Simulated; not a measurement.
CsBr (CsCl type, space group No. 221), the unnamed program at the r²SCAN level (PAW), all energies at zero smearing, with the estimated change up to a 700 eV cutoff added, with one set of potentials and settings (totals compare only within such a set). Cell of 2 atoms (1 Cs, 1 Br): -8482.839 eV.

| element | reference phase | E (eV/atom) |
|---|---|---|
| Cs | Im-3m, 1 atoms in the cell | -5685.9274 |
| Br | Cmce, 4 atoms in the cell | -2792.8603 |

Formation energy per atom, worked out: (-8482.839 − 1×(-5685.9274) − 1×(-2792.8603))/2 = -2.026 eV/atom (-195 kJ per mol of atoms), at 0 K, without zero-point energy or fitted corrections.

Measured, for comparison: ΔH_f (eV/atom) -2.10 [room temperature; 298 K; as given in Amanda Wang, Ryan Kingsbury, Matthew McDermott et al., Scientific Reports (2021), doi:10.1038/s41598-021-94550-5] against -2.03. The calculation is for a static lattice.

Space group Pm-3m (CsCl type). The r²SCAN relaxation kept the symmetry of its start. The references are the lowest solids computed at this level, not always the standard phases. Spin–orbit coupling is left out wherever it is not named.

Potentials: the later of the program's two PAW sets.
